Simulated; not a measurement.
# AlBH (quartet): one geometry, many settings at scale of all distances = 2.007

Aim: run AlBH (quartet) at one geometry under a spread of methods and options, and see what each costs and gives.

Program: an electronic-structure code, Gaussian basis. Level of theory: the settings change from run to run. These are calculated values, not measurements.

16 further runs of the same task are left out: 10 that didn't finish, 6 set aside as unsound or not needed. Runs told in other sessions of the task aren't counted.

**1. The system**

The geometry derives from a PBE0/def2-TZVP stationary point (not a proven minimum). All distances are scaled together.

3 atoms, charge 0, spin multiplicity 4.

Atoms are counted from 1 here; the program's logs count them from 0.

No contacts short enough for the rule that draws bonds.

**2. MP2 on ROHF/6-31G**

File in.yaml:

```yaml
crystal:
  periodic: [false, false, false]
  atoms:
    - {symbol: B, position_ang: [0.000000, 0.000000, 0.505563]}
    - {symbol: Al, position_ang: [0.000000, 0.000000, -3.389622]}
    - {symbol: H, position_ang: [0.000000, 0.000000, 2.884059]}
basis:
  gaussian: {orbitals: 6-31G}
magnetization: {spin_polarized: false, initial_magnetization: 3}
correlation: {method: mp2, electrons: all}
scf: {lower_state_search: off}
```

Launch:

```sh
dft run in.yaml --threads 1 --pin off --events-out ev --progress --plain --max-ram 2393MiB
```

What it wrote:

```text
Functional definition: HF
  name "HF"
  cite "Fock, Z. Phys. 61, 126 (1930) doi:10.1007/BF01340294"
  parent pbe
  exchange = exact_x
  correlation = 0
these checks for a lower state are left out or cut short: stability, starts, cluster_reference, orbital_swaps, neighbouring_geometries, increment
296 factors; integrals over basis functions are off by at most 1.5e-4 eV
mean field evaluation 1: about -7258.4350 eV, gradient 9.3e0 eV
mean field evaluation 2: about -7258.4443 eV, gradient 9.3e0 eV
mean field evaluation 4: about -7260.3732 eV, gradient 2.8e0 eV
mean field evaluation 8: about -7260.3980 eV, gradient 4.3e0 eV
mean field evaluation 16: about -7261.9368 eV, gradient 9.0e-3 eV
mean field -7261.93679098 eV, -266.8712547510 hartree, gradient 6.7e-6 eV, S^2 3.750000; 0 other end points of the search recorded, 0 dependent functions left out
reference -7261.93679098 eV, -266.8712547510 hartree; 11, 8 occupied and 13, 16 virtual orbitals, 296 factors
second order -1.26119849 eV of doubles, -0.01433060 eV of singles
Total energy: -7263.21232007 eV, -266.9181295804 hartree
Checks for a lower state left out: stability, starts, cluster_reference, orbital_swaps, neighbouring_geometries, increment
```

Wall time 0.12 s (1 thread of Arm Neoverse V1, shared host).

**3. MP2 on ROHF/def2-SVPD**

in.yaml, as its differences from that of step 2:

```diff
@@ -7,5 +7,4 @@
 basis:
-  gaussian: {orbitals: 6-31G}
+  gaussian: {orbitals: def2-SVPD, fitting: {mean_field: def2-universal-jkfit}}
 magnetization: {spin_polarized: false, initial_magnetization: 3}
 correlation: {method: mp2, electrons: all}
-scf: {lower_state_search: off}
```

The command is unchanged.

What it wrote, cut to the lines that bear on the results:

```text
Functional definition: HF
  name "HF"
  cite "Fock, Z. Phys. 61, 126 (1930) doi:10.1007/BF01340294"
  parent pbe
[...]
221 factors; integrals over basis functions are off by at most 5.8e-1 eV
[...]
mean field -7259.58169985 eV, -266.7847067482 hartree, gradient 1.2e-6 eV, S^2 3.750000; 19 other end points of the search recorded, 0 dependent functions left out
[...]
reference -7259.58169985 eV, -266.7847067482 hartree; 11, 8 occupied and 41, 44 virtual orbitals, 221 factors
second order -2.33033016 eV of doubles, -0.11984747 eV of singles
Total energy: -7262.03187748 eV, -266.8747491154 hartree
```

Wall time 2.9 s (1 thread of Arm Neoverse V1, shared host).

**4. MP2 on ROHF/def2-SVP**

in.yaml, as its differences from that of step 3:

```diff
@@ -7,4 +7,5 @@
 basis:
-  gaussian: {orbitals: def2-SVPD, fitting: {mean_field: def2-universal-jkfit}}
+  gaussian: {orbitals: def2-SVP}
 magnetization: {spin_polarized: false, initial_magnetization: 3}
-correlation: {method: mp2, electrons: all}
+correlation: {method: mp2, electrons: outside_noble_gas}
+output: {forces: true}
```

The command is unchanged.

What it wrote, cut to the lines that bear on the results:

```text
Functional definition: HF
  name "HF"
  cite "Fock, Z. Phys. 61, 126 (1930) doi:10.1007/BF01340294"
  parent pbe
[...]
353 factors; integrals over basis functions are off by at most 7.6e-4 eV
[...]
mean field -7259.56112761 eV, -266.7839507325 hartree, gradient 2.9e-6 eV, S^2 3.750000; 18 other end points of the search recorded, 0 dependent functions left out
[...]
6 core orbitals not correlated: weight in the atoms' cores, before any rotation towards them, 1.000 or more for the frozen orbitals, at most 0.000 for the correlated occupied ones
reference -7259.56112761 eV, -266.7839507325 hartree; 5, 2 occupied and 26, 29 virtual orbitals, 353 factors
second order -1.90752746 eV of doubles, -0.10216876 eV of singles
[...]
Total energy: -7261.57082383 eV, -266.8578057063 hartree
Atom 0 at     0.000000     0.000000     0.505563 Å, force     0.000000    -0.000000    -0.141806 eV/Å
Atom 1 at     0.000000     0.000000    -3.389622 Å, force    -0.000000    -0.000000     0.128415 eV/Å
Atom 2 at     0.000000     0.000000     2.884059 Å, force    -0.000000     0.000000     0.013391 eV/Å
Dipole moment:    -0.000000    -0.000000    -0.215709 e Å
```

It took 2 s on 1 thread of Arm Neoverse V1, shared host.

**5. CCSDT(Q) on UHF/6-31G**

File in.yaml:

```yaml
crystal:
  periodic: [false, false, false]
  atoms:
    - {symbol: B, position_ang: [0.000000, 0.000000, 0.505563]}
    - {symbol: Al, position_ang: [0.000000, 0.000000, -3.389622]}
    - {symbol: H, position_ang: [0.000000, 0.000000, 2.884059]}
basis:
  gaussian: {orbitals: 6-31G}
magnetization: {spin_polarized: true, initial_magnetization: 3}
correlation: {method: ccsdt_q, electrons: outside_noble_gas}
scf: {lower_state_search: full}
```

Same command.

What it wrote, cut to the lines that bear on the results:

```text
Functional definition: HF
  name "HF"
  cite "Fock, Z. Phys. 61, 126 (1930) doi:10.1007/BF01340294"
  parent pbe
[...]
489 factors; integrals over basis functions are off by at most 6.0e-8 eV
[...]
mean field -7261.97753205 eV, -266.8727519578 hartree, gradient 2.4e-6 eV, S^2 3.793836; 44 other end points of the search recorded, 0 dependent functions left out
determinant -7261.97753205 eV, -266.8727519578 hartree, with singles and doubles -7263.94373871 eV, -266.9450087196 hartree
determinant -7261.96848629 eV, -266.8724195323 hartree, with singles and doubles -7263.96773992 eV, -266.9458907477 hartree
determinant -7261.93127586 eV, -266.8710520739 hartree, with singles and doubles -7263.88835113 eV, -266.9429732636 hartree
determinant -7261.53746528 eV, -266.8565798022 hartree, with singles and doubles -7263.54965020 eV, -266.9305262342 hartree
[...]
determinant -7261.53746528 eV, -266.8565798022 hartree, with singles and doubles -7263.58542116 eV, -266.9318407926 hartree
determinant -7260.54378333 eV, -266.8200626639 hartree, with singles and doubles -7263.86340908 eV, -266.9420566603 hartree
determinant -7260.15417295 eV, -266.8057447465 hartree, with singles and doubles -7263.63894160 eV, -266.9338076326 hartree
6 core orbitals not correlated: weight in the atoms' cores, before any rotation towards them, 1.000 or more for the frozen orbitals, at most 0.000 for the correlated occupied ones
reference -7261.96848629 eV, -266.8724195323 hartree; 5, 2 occupied and 13, 16 virtual orbitals, 489 factors
second order -1.11979098 eV of doubles, -0.00000000 eV of singles
cycle   1  -1.58401745 eV  change   -4.6e-1 eV  update   8.5e-2
[...]
cycle  37  -2.04789323 eV  change   -2.6e-7 eV  update   3.5e-7
perturbative correction -0.00141676 eV, -0.0000520650 hartree
Total energy: -7264.01779629 eV, -266.9477302855 hartree
```

Wall time 6.5 s (1 thread of Arm Neoverse V1, shared host).

From the report: ⟨S²⟩ of the determinant 3.768 (pure quartet: 3.75); correlation -2.0493 eV; T1 0.035; largest double amplitude 0.21.

**6. MRCISD+Q(5,8)/STO-3G**

File in.yaml:

```yaml
crystal:
  periodic: [false, false, false]
  atoms:
    - {symbol: B, position_ang: [0.000000, 0.000000, 0.505563]}
    - {symbol: Al, position_ang: [0.000000, 0.000000, -3.389622]}
    - {symbol: H, position_ang: [0.000000, 0.000000, 2.884059]}
basis:
  gaussian: {orbitals: STO-3G}
magnetization: {spin_polarized: false, initial_magnetization: 3}
correlation: {method: fic_mrcisd_q, electrons: outside_noble_gas, active_space: {window: {electrons: 5, orbitals: 8}, states: [{multiplicity: 4, weights: [0.5, 1, 1]}]}}
```

The command is unchanged.

What it wrote, cut to the lines that bear on the results:

```text
Functional definition: HF
  name "HF"
  cite "Fock, Z. Phys. 61, 126 (1930) doi:10.1007/BF01340294"
  parent pbe
[...]
218 factors; integrals over basis functions are off by at most 3.0e-8 eV
[...]
mean field -7169.56995772 eV, -263.4768362370 hartree, gradient 1.6e-6 eV, S^2 3.750000; 21 other end points of the search recorded, 0 dependent functions left out
reference -7169.56995772 eV, -263.4768362370 hartree; 11, 8 occupied and 4, 7 virtual orbitals, 218 factors
state -7170.67009366 eV, -263.5172654873 hartree
state -7170.67009366 eV, -263.5172654873 hartree
state -7170.62121998 eV, -263.5154694128 hartree
contracted CI cycle   1: correlation 0.00000000 eV, 0.0000000000 hartree, residual 3.70e0 eV
contracted CI cycle   2: correlation -0.69619440 eV, -0.0255846722 hartree, residual 3.18e-1 eV
contracted CI cycle   3: correlation -0.70057111 eV, -0.0257455134 hartree, residual 6.73e-2 eV
[...]
contracted CI cycle   6: correlation -1.10804243 eV, -0.0407198084 hartree, residual 9.92e-3 eV
contracted CI cycle   7: correlation -1.10804620 eV, -0.0407199466 hartree, residual 3.61e-3 eV
contracted CI cycle   8: correlation -1.10804669 eV, -0.0407199647 hartree, residual 1.27e-3 eV
state -7170.20404363 eV, -263.5001384644 hartree; corrected -7171.39257341 eV, -263.5438161282 hartree
state -7170.27075737 eV, -263.5025901493 hartree; corrected -7171.43985828 eV, -263.5455538153 hartree
state -7170.27075737 eV, -263.5025901493 hartree; corrected -7171.43985828 eV, -263.5455538153 hartree
state -7170.20404363 eV, -263.5001384644 hartree; corrected -7171.39257341 eV, -263.5438161282 hartree
an earlier search ended where averaged states of different weights were degenerate, so these states were given the mean of their weights and the orbitals were optimised with it
WARN: the results are in doubt because another end's mean lies 0.406 eV lower, and its corrected mean 0.045 eV higher
Total energy: -7171.42094433 eV, -263.5448587405 hartree
In doubt: another end's mean lies 0.406 eV lower, and its corrected mean 0.045 eV higher
```

It took 5.5 s on 1 thread of Arm Neoverse V1, shared host.

From the report: 140 determinants; active occupations (of the averaged states) 1.93, 1.00, 0.61, 0.50, 0.50, 0.23, 0.23, 0.00. Mind the lines of doubt at the end of the log.

**7. CASCI(7,7)/6-31G**

File in.yaml:

```yaml
crystal:
  periodic: [false, false, false]
  atoms:
    - {symbol: B, position_ang: [0.000000, 0.000000, 0.505563]}
    - {symbol: Al, position_ang: [0.000000, 0.000000, -3.389622]}
    - {symbol: H, position_ang: [0.000000, 0.000000, 2.884059]}
basis:
  gaussian: {orbitals: 6-31G}
magnetization: {spin_polarized: false, initial_magnetization: 3}
correlation: {active_space: {window: {electrons: 7, orbitals: 7}, fixed_orbitals: true}}
```

Same command.

What it wrote, cut to the lines that bear on the results:

```text
Functional definition: HF
  name "HF"
  cite "Fock, Z. Phys. 61, 126 (1930) doi:10.1007/BF01340294"
  parent pbe
[...]
296 factors; integrals over basis functions are off by at most 1.5e-4 eV
[...]
mean field -7261.93679098 eV, -266.8712547510 hartree, gradient 6.7e-6 eV, S^2 3.750000; 19 other end points of the search recorded, 0 dependent functions left out
reference -7261.93679098 eV, -266.8712547510 hartree; 11, 8 occupied and 13, 16 virtual orbitals, 296 factors
state -7262.21770461 eV, -266.8815781366 hartree
Total energy: -7262.21770461 eV, -266.8815781366 hartree
```

Run time: 0.57 s. Hardware: 1 thread of Arm Neoverse V1, shared host.

From the report: 92 determinants; active occupations 2.00, 1.96, 1.00, 1.00, 1.00, 0.02, 0.02.

**8. CASSCF(3,7)/6-31G***

in.yaml, as its differences from that of step 7:

```diff
@@ -7,4 +7,4 @@
 basis:
-  gaussian: {orbitals: 6-31G}
+  gaussian: {orbitals: "6-31G*"}
 magnetization: {spin_polarized: false, initial_magnetization: 3}
-correlation: {active_space: {window: {electrons: 7, orbitals: 7}, fixed_orbitals: true}}
+correlation: {active_space: {window: {electrons: 3, orbitals: 7}, states: [{multiplicity: 4, weights: [0.5, 0.5, 0.5]}], root: 0}}
```

Launched as before.

What it wrote, cut to the lines that bear on the results:

```text
Functional definition: HF
  name "HF"
  cite "Fock, Z. Phys. 61, 126 (1930) doi:10.1007/BF01340294"
  parent pbe
[...]
566 factors; integrals over basis functions are off by at most 1.5e-7 eV
[...]
mean field -7261.96186855 eV, -266.8721763348 hartree, gradient 2.8e-6 eV, S^2 3.750000; 17 other end points of the search recorded, 0 dependent functions left out
reference -7261.96186855 eV, -266.8721763348 hartree; 11, 8 occupied and 25, 28 virtual orbitals, 566 factors
state -7261.99270965 eV, -266.8733097241 hartree
state -7261.99270965 eV, -266.8733097241 hartree
state -7261.98205957 eV, -266.8729183409 hartree
Total energy: -7261.99270965 eV, -266.8733097241 hartree
```

It took 2.2 s on 1 thread of Arm Neoverse V1, shared host.

From the report: 35 determinants; active occupations (of the averaged states) 1.00, 0.63, 0.50, 0.50, 0.17, 0.17, 0.04.

**9. NEVPT2(5,7)/6-31G**

File in.yaml:

```yaml
crystal:
  periodic: [false, false, false]
  atoms:
    - {symbol: B, position_ang: [0.000000, 0.000000, 0.505563]}
    - {symbol: Al, position_ang: [0.000000, 0.000000, -3.389622]}
    - {symbol: H, position_ang: [0.000000, 0.000000, 2.884059]}
basis:
  gaussian: {orbitals: 6-31G}
magnetization: {spin_polarized: false, initial_magnetization: 3}
correlation: {method: sc_nevpt2, electrons: valence, active_space: {window: {electrons: 5, orbitals: 7}}}
```

Same command.

What it wrote, cut to the lines that bear on the results:

```text
Functional definition: HF
  name "HF"
  cite "Fock, Z. Phys. 61, 126 (1930) doi:10.1007/BF01340294"
  parent pbe
[...]
296 factors; integrals over basis functions are off by at most 1.5e-4 eV
[...]
mean field -7261.93679098 eV, -266.8712547510 hartree, gradient 6.7e-6 eV, S^2 3.750000; 19 other end points of the search recorded, 0 dependent functions left out
reference -7261.93679098 eV, -266.8712547510 hartree; 11, 8 occupied and 13, 16 virtual orbitals, 296 factors
state -7262.97261625 eV, -266.9093206276 hartree
state -7262.97261625 eV, -266.9093206276 hartree; corrected -7263.55817847 eV, -266.9308396422 hartree
state -7262.97146003 eV, -266.9092781372 hartree
state -7262.97146003 eV, -266.9092781372 hartree; corrected -7263.57191464 eV, -266.9313444373 hartree
state -7262.97146003 eV, -266.9092781372 hartree; corrected -7263.57191464 eV, -266.9313444373 hartree
state -7262.65299733 eV, -266.8975748489 hartree
state -7262.65299733 eV, -266.8975748489 hartree; corrected -7263.37204169 eV, -266.9239992416 hartree
state -7262.97146003 eV, -266.9092781372 hartree; corrected -7263.57191464 eV, -266.9313444373 hartree
WARN: the results are in doubt because another end's mean lies 0.001 eV lower, and its corrected mean 0.014 eV higher
Total energy: -7263.57191464 eV, -266.9313444373 hartree
In doubt: another end's mean lies 0.001 eV lower, and its corrected mean 0.014 eV higher
```

Wall time 6 s (1 thread of Arm Neoverse V1, shared host).

From the report: 245 determinants; active occupations 1.89, 1.00, 1.00, 1.00, 0.05, 0.05, 0.00. Mind the lines of doubt at the end of the log.

**10. BCCD/def2-mTZVP**

File in.yaml:

```yaml
crystal:
  periodic: [false, false, false]
  atoms:
    - {symbol: B, position_ang: [0.000000, 0.000000, 0.505563]}
    - {symbol: Al, position_ang: [0.000000, 0.000000, -3.389622]}
    - {symbol: H, position_ang: [0.000000, 0.000000, 2.884059]}
basis:
  gaussian: {orbitals: def2-mTZVP}
magnetization: {spin_polarized: false, initial_magnetization: 3}
hamiltonian: {xc: {name: PBE0}}
correlation: {method: bccd, electrons: valence, diis_vectors: 2}
```

Same command.

What it wrote, cut to the lines that bear on the results:

```text
Functional definition: PBE0
  name "PBE0"
  cite "Adamo & Barone, J. Chem. Phys. 110, 6158 (1999) doi:10.1063/1.478522"
  cite "Perdew, Burke & Ernzerhof, Phys. Rev. Lett. 77, 3865 (1996) doi:10.1103/PhysRevLett.77.3865"
  parent pbe
[...]
402 factors; integrals over basis functions are off by at most 5.3e-4 eV
[...]
mean field -7275.68190894 eV, -267.3763785192 hartree, gradient 1.6e-6 eV, S^2 3.750000; 10 other end points of the search recorded, 0 dependent functions left out
[...]
6 core orbitals not correlated: weight in the atoms' cores, before any rotation towards them, 1.000 or more for the frozen orbitals, at most 0.000 for the correlated occupied ones
reference -7262.33397476 eV, -266.8858509855 hartree; 5, 2 occupied and 33, 36 virtual orbitals, 402 factors
second order -1.95886294 eV of doubles, -0.21865089 eV of singles
cycle   1  -2.70330259 eV  change   -5.2e-1 eV  update   8.4e-2
[...]
cycle  24  -3.06300988 eV  change    2.9e-7 eV  update   8.6e-6
Total energy: -7265.39698464 eV, -266.9984145225 hartree
```

Run time: 9 s. Hardware: 1 thread of Arm Neoverse V1, shared host.

From the report: correlation -3.0630 eV; largest double amplitude 0.10.

**11. The runs in one table**

Where basis and cores are those of an earlier FCI/6-31G run (-7264.0186 eV), and the records show the same count of frozen orbitals and kind of state, the miss against it is given; a blank cell means that this couldn't be shown. † marks a result that the program doubts.

```csv
level,correlated,functions,energy (eV),from FCI (meV),time
MP2 on ROHF/6-31G,all,24,-7263.2123,,0.12 s
MP2 on ROHF/def2-SVPD,all,52,-7262.0319,,2.9 s
MP2 on ROHF/def2-SVP,outside noble gas,37,-7261.5708,,2 s
CCSDT(Q) on UHF/6-31G,outside noble gas,24,-7264.0178,0.8,6.5 s
"MRCISD+Q(5,8)/STO-3G (mean of several states) †",outside noble gas,15,-7171.4209,,5.5 s
"CASCI(7,7)/6-31G",,24,-7262.2177,1800.9,0.57 s
"CASSCF(3,7)/6-31G* (lowest root of an average)",,36,-7261.9927,,2.2 s
"NEVPT2(5,7)/6-31G †",valence,24,-7263.5719,,6 s
BCCD/def2-mTZVP (on PBE0 orbitals),valence,44,-7265.3970,,9 s
```

**12. What came out**

| quantity | value |
| --- | --- |
| runs | 9 |
| quickest | MP2 on ROHF/6-31G, 0.12 s |
| slowest | BCCD/def2-mTZVP (on PBE0 orbitals), 9 s |

Total energies in different bases, with other cores or another treatment of relativity can't be set against each other. BCCD/def2-mTZVP (on PBE0 orbitals) took 75 times as long as MP2 on ROHF/6-31G; the jobs differ in more than the method. Hartree-Fock, CASSCF and CASCI lack dynamic correlation by design.
